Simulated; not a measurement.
In DFT-PBE+D3(BJ) with PAW potentials, Te in the trigonal Se type structure (P3_121) relaxes to a = 4.314 Å, c = 5.973 Å.

Electronic character: no gap, with almost no states at the Fermi level (zero-gap or semimetallic).

An equation-of-state fit gives a bulk modulus of 32.6 GPa.

Measured, for comparison: gap (eV) 0.33 [compiled measured gap; temperature not stated; as given in Manish Kothakonda, Aaron D. Kaplan, Eric B. Isaacs et al., ACS Materials Au (2022), arXiv:2208.02841] against 0.00 (no spin–orbit coupling); V (Å³/atom) 33.30 [static lattice; 0 K; as given in K. Lejaeghere, V. Van Speybroeck, G. Van Oost et al., Critical reviews in solid state and materials sciences (2013), arXiv:1204.2733] against 32.10; B₀ (GPa) 19.0 [temperature not stated; as given in Seho Yi, Zhili Zhu, Xiaolin Cai et al., Inorganic Chemistry (2018), arXiv:1712.00894] against 32.6. The calculation is for a static lattice.

Symmetry was held in the PBE+D3(BJ) relaxation. Spin–orbit coupling is left out wherever it is not named.

Potentials: the later of the program's two PAW sets.
